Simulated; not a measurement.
In PBE (plane waves, PAW), Y in the hcp (Mg type) structure (P6_3/mmc) relaxes to a = 3.658 Å, c = 5.680 Å. Y has 12 nearest neighbours from 3.54 Å (anticuboctahedral).

Electronic character: metallic (no gap). Gap from PBE with spin–orbit coupling: none (metallic). The magnetic state found is non-magnetic (starting moments vanished).

An equation-of-state fit gives a bulk modulus of 40.8 GPa.

Measured, for comparison: V (Å³/atom) 32.95 [static lattice; 0 K; as given in K. Lejaeghere, V. Van Speybroeck, G. Van Oost et al., Critical reviews in solid state and materials sciences (2013), arXiv:1204.2733] against 32.91; B₀ (GPa) 41.7 [static lattice; 0 K; as given in Vázquez-Parga, Fernández-Martínez, Viñes, J. Chem. Theory Comput. (2023), doi:10.1021/acs.jctc.3c00612] against 40.8. The calculation is for a static lattice.

Symmetry was held in the PBE relaxation. The workflow began spin-polarised and lost its moments. Axis ratios of metals converge slowly with the k-mesh, so a and c are less sure than the volume. Spin–orbit coupling is left out wherever it is not named.

Potentials: the earlier of the program's two PAW sets.
